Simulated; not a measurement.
# W: computed property card

W:
```cif
data_W2
_chemical_formula_sum 'W2'
_space_group_name_H-M_alt 'Im-3m'
_space_group_IT_number 229
_space_group_name_Hall '-I 4 2 3'
_cell_length_a 3.18371
_cell_length_b 3.18371
_cell_length_c 3.18371
_cell_angle_alpha 90.000
_cell_angle_beta 90.000
_cell_angle_gamma 90.000
loop_
_atom_site_label
_atom_site_type_symbol
_atom_site_symmetry_multiplicity
_atom_site_Wyckoff_symbol
_atom_site_fract_x
_atom_site_fract_y
_atom_site_fract_z
_atom_site_occupancy
W1 W 2 a 0.00000 0.00000 0.00000 1
```
(The calculation used a cell of 1 atom; values per cell refer to that cell.)

Space group Im-3m (No. 229), bcc (W type); conventional cell a = b = c = 3.184 Å, α = β = γ = 90.00°.

Method: PBE (plane waves, PAW). Structure relaxed to zero pressure with the same functional. Other levels are named where they apply.

### Cell and energy

```
Item                   Value
---------------  -----------
Volume per atom     16.14 Å³
Density          18.92 g/cm³
```

### Electronic structure

```
Item                                                                        Result
------------------------------------  --------------------------------------------
Electronic character                                             metallic (no gap)
Density of states at the Fermi level  0.41 states/eV per atom (mean over ±0.08 eV)
```

### Mechanics

```
Quantity                                                                       Value
--------------------------------------------  --------------------------------------
Bulk modulus (Birch–Murnaghan fit)                                           304 GPa
Pressure derivative B′                                                           4.3
Elastic constants (relaxed ions, GPa)                C11 = 514, C12 = 198, C44 = 142
Mechanical stability                          stable (all eigenvalues of C positive)
Hill bulk and shear moduli                                           303 and 148 GPa
Young's modulus                                                              382 GPa
Poisson's ratio                                                                 0.29
Debye temperature from the elastic constants                                   368 K
```

Measured values beside these (the calculation is for a static lattice, so differences also hold thermal and zero-point effects unless the basis says static lattice):

| quantity | measured | PBE | basis and source |
|---|---|---|---|
| a (Å) | 3.160 | 3.184 | static lattice; 0 K; static lattice: zero-point anharmonic expansion removed; as given in Daniel Mejia-Rodriguez, S. B. Trickey, Physical review. B. (2018), arXiv:1807.09216 |
| B₀ (GPa) | 312 | 304 | static lattice; 0 K; zero-point energy and finite temperature contributions removed; as given in Vázquez-Parga, Fernández-Martínez, Viñes, J. Chem. Theory Comput. (2023), doi:10.1021/acs.jctc.3c00612 |
| C11 (GPa) | 533 | 514 | 0 K or low temperature; 0 K; extrapolated to 0 K; zero-point effects included; as given in Rui Wang, Xiaoxiao Ma, Linfeng Zhang et al., Physical Review Materials (2022), arXiv:2209.12322 |
| C12 (GPa) | 205 | 198 | 0 K or low temperature; 0 K; extrapolated to 0 K; zero-point effects included; as given in Rui Wang, Xiaoxiao Ma, Linfeng Zhang et al., Physical Review Materials (2022), arXiv:2209.12322 |
| C44 (GPa) | 163 | 142 | 0 K or low temperature; 0 K; extrapolated to 0 K; zero-point effects included; as given in Rui Wang, Xiaoxiao Ma, Linfeng Zhang et al., Physical Review Materials (2022), arXiv:2209.12322 |

The PBE relaxation kept the symmetry of its start. No spin polarisation was allowed. As this level gives no gap, shear constants depend on the k-mesh and smearing (Fermi–Dirac, 0.1 eV here). Spin–orbit coupling is left out wherever it is not named.

Potentials: the earlier of the program's two PAW sets.
